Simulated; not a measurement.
# SiNH (singlet): inputs that go wrong at distance Si1–N2 = 1.557 Å

2 inputs are run for SiNH (singlet) as typed; the log has to tell whether the result can be used and what must change.

The runs use an electronic-structure code, Gaussian basis; the settings change from run to run.

29 further runs of the same task are left out: 5 for a known fault of the program, 19 that didn't finish, 5 set aside as unsound or not needed.

### 1 The geometry

The geometry derives from a PBE0/def2-TZVP stationary point (not a proven minimum). One bond is set to the value named and the two fragments are kept rigid.

3 atoms, charge 0, spin multiplicity 1.

Atoms are counted from 1 here; the program's logs count them from 0.

Bond lengths: Si1–N2 1.557 Å, Si1–H3 1.487 Å. Angles: N2–Si1–H3 180.0°.

### 2 Attempt 1

Input file in.yaml:

```yaml
crystal:
  periodic: [false, false, false]
  atoms:
    - {symbol: Si, position_ang: [0.000000, 0.000000, 0.023261]}
    - {symbol: N, position_ang: [0.000000, 0.000000, -1.533674]}
    - {symbol: H, position_ang: [0.000000, 0.000000, 1.510413]}
basis:
  gaussian: {orbitals: STO-3G}
magnetization: {spin_polarized: false}
correlation: {method: ccsdtqp, electrons: valence}
```

The run is started by

```sh
$ dft run in.yaml --threads 1 --pin off --events-out ev --progress --plain --max-ram 2393MiB
```

The program printed:

```text
Error: YAML parse error: error: line 10 column 23: unknown variant `ccsdtqp`, expected one of mp2, rpa, ccsd, ccsd_t, bccd, bccd_t, ccsdt, ccsdt_q, ccsdt_q_b, ccsdtq, fci, sc_nevpt2, fic_nevpt4_sd, fic_mrcisd_q, fic_mrcisd_q_relaxed
  --> <input>:10:23
   |
 8 |   gaussian: {orbitals: STO-3G}
 9 | magnetization: {spin_polarized: false}
10 | correlation: {method: ccsdtqp, electrons: valence}
   |                       ^ unknown variant `ccsdtqp`, expected one of mp2, rpa, ccsd, ccsd_t, bccd, bccd_t, ccsdt, ccsdt_q, ccsdt_q_b, ccsdtq, fci, sc_nevpt2, fic_nevpt4_sd, fic_mrcisd_q, fic_mrcisd_q_relaxed
```

Wall time 0.03 s (1 thread of Arm Neoverse V1, shared host).

Diagnosis: The run was refused. The method's name isn't one that the program knows. To mend it, name one from the list in the message.

### 3 Attempt 2

Input file in.yaml:

```yaml
crystal:
  periodic: [false, false, false]
  atoms:
    - {symbol: Si, position_ang: [0.000000, 0.000000, 0.012310]}
    - {symbol: N, position_ang: [0.000000, 0.000000, -0.811620]}
    - {symbol: H, position_ang: [0.000000, 0.000000, 0.799311]}
basis:
  gaussian: {orbitals: def2-SVP}
correlation: {method: fic_mrcisd_q, electrons: outside_noble_gas, active_space: {window: {electrons: 2, orbitals: 2}, states: [{multiplicity: 1, weights: [1, 1, 0.5]}], root: 0}}
```

Launched as before.

The program printed (excerpt; [...] marks lines left out):

```text
Functional definition: HF
  name "HF"
  cite "Fock, Z. Phys. 61, 126 (1930) doi:10.1007/BF01340294"
  parent pbe
[...]
572 factors; integrals over basis functions are off by at most 2.1e-7 eV
[...]
a density is far from that of the atoms, so the factors are made again for it
628 factors; integrals over basis functions are off by at most 1.1e-7 eV
[...]
mean field -9267.75428221 eV, -340.5836879618 hartree, gradient 1.2e-6 eV, S^2 0.000000; 4 other end points of the search recorded, 0 dependent functions left out; unrestricted orbitals would lower it
reference -9267.75428221 eV, -340.5836879618 hartree; 11, 11 occupied and 26, 26 virtual orbitals, 628 factors
state -9267.68488505 eV, -340.5811376630 hartree
state -9267.38139190 eV, -340.5699844957 hartree
state -9263.87180764 eV, -340.4410096529 hartree
[...]
contracted CI cycle   8: correlation -6.17092542 eV, -0.2267773263 hartree, residual 5.70e-2 eV
contracted CI cycle   9: correlation -6.17100871 eV, -0.2267803874 hartree, residual 2.86e-2 eV
contracted CI cycle  10: correlation -6.17102585 eV, -0.2267810173 hartree, residual 1.27e-2 eV
contracted CI cycle  11: correlation -6.17102997 eV, -0.2267811686 hartree, residual 6.50e-3 eV
contracted CI cycle  12: correlation -6.17103101 eV, -0.2267812066 hartree, residual 3.13e-3 eV
contracted CI cycle  13: correlation -6.17103130 eV, -0.2267812173 hartree, residual 1.97e-3 eV
contracted CI cycle  14: correlation -6.17103141 eV, -0.2267812214 hartree, residual 1.10e-3 eV
contracted CI cycle  15: correlation -6.17103143 eV, -0.2267812223 hartree, residual 3.72e-4 eV
contracted CI cycle  16: correlation -6.17103143 eV, -0.2267812223 hartree, residual 1.15e-4 eV
state -9263.87180764 eV, -340.4410096529 hartree; corrected -9270.75145759 eV, -340.6938321253 hartree
Total energy: -9274.40515908 eV, -340.8281031785 hartree
```

It took 1.6 s on 1 thread of Arm Neoverse V1, shared host.

**Diagnosis.** The run converged, which proves nothing about the input. The coordinates are scaled by the bohr-ångström factor. The shortest distance is 0.79 Å, against 1.49 Å in the geometry of step 1. Its energy belongs to another geometry. Cure: restore the coordinates in ångström.

### 4 Summary

```csv
attempt,level,ended,cause,time
1,'ccsdtqp'/STO-3G,refused,the method's name isn't one that the program knows,0.03 s
2,"MRCISD+Q(2,2)/def2-SVP",converged,the coordinates are scaled by the bohr-ångström factor,1.6 s
```

1 refused, 1 converged. The input that converges on a wrong geometry or spin is the dangerous one: no error points at it, so geometry and ⟨S²⟩ have to be checked.
